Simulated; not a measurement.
BN in space group P6_3/mmc (No. 194; B on 2d, N on 2c), the unnamed program at the LDA level (PAW), all energies at zero smearing, with the estimated change up to a 700 eV cutoff added, with one set of potentials and settings (totals compare only within such a set). Cell of 4 atoms (2 B, 2 N): -1052.713 eV.

| element | reference phase | E (eV/atom) |
|---|---|---|
| B | R-3m, 12 atoms in the cell | -149.7761 |
| N | P4_2/mnm, 4 atoms in the cell | -373.6525 |

Formation energy per atom, worked out: (-1052.713 − 2×(-149.7761) − 2×(-373.6525))/4 = -1.464 eV/atom (-141 kJ per mol of atoms), at 0 K, without zero-point energy or fitted corrections.

Measured, for comparison: ΔH_f (eV/atom) -1.30 [room temperature; 298 K; as given in Rico Friedrich, Stefano Curtarolo, The Journal of Chemical Physics (2024), arXiv:2310.18187] against -1.46. The calculation is for a static lattice.

The cell was relaxed with LDA under the symmetry of its start. A crystal of weakly bound layers computed without a dispersion correction: the cell and the soft elastic constants depend strongly on that. The references are the lowest solids computed at this level, not always the standard phases (solids in place of the gases).

Potentials: the earlier of the program's two PAW sets. The files were generated under PBE; for other functionals the program regenerates the frozen cores, and for LDA and PBEsol the local potential too.
